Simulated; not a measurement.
According to plane-wave PAW PBEsol, SnO$_{2}$ in the rutile structure (P4_2/mnm) relaxes to a = 4.769 Å, c = 3.211 Å. Sn has 6 nearest neighbours from 2.07 Å (octahedral); O has 3 nearest neighbours from 2.07 Å (trigonal planar). Its formation energy from the elements is -1.68 eV/atom, with no fitted shifts.

The Kohn–Sham gap is 0.92 eV (direct). The valence maximum lies at Γ and the conduction minimum at Γ. The screened hybrid HSE06 puts the gap at 2.76 eV. Gap from PBEsol with spin–orbit coupling: 0.93 eV. The electron mass is 0.17, 0.19, 0.19 mₑ (principal values). The hole mass is 1.3, 1.3, 1.7 mₑ (principal values).

An equation-of-state fit gives a bulk modulus of 1840 kbar. The relaxed-ion elastic constants in GPa are C11 = 229, C12 = 161, C13 = 143, C33 = 404, C44 = 89.4, C66 = 191. The elastic constants imply a Debye temperature near 519 K. Perturbation theory gives ε∞ = 4.60 (xx = yy), 4.91 (zz). Born charges are Sn +4.27, O -2.14 e.

Measured, for comparison: a (Å) 4.737 [room temperature; as given in Zenji Hiroi, Progress in Solid State Chemistry (2015), arXiv:1503.02262] against 4.769; c (Å) 3.186 [room temperature; as given in Zenji Hiroi, Progress in Solid State Chemistry (2015), arXiv:1503.02262] against 3.211; ε∞ 4.06 [temperature not stated; as given in Jiangang He, Cesare Franchini, Journal of Physics Condensed Matter (2017), arXiv:1706.08159] against 4.70. The calculation is for a static lattice.

The PBEsol relaxation kept the symmetry of its start. The references are the lowest solids computed at this level, not always the standard phases (solids in place of the gases). Scalar-relativistic: spin–orbit coupling is off unless named, which matters more the heavier the elements.

Potentials: the earlier of the program's two PAW sets. The files were generated under PBE; for other functionals the program regenerates the frozen cores, and for LDA and PBEsol the local potential too.
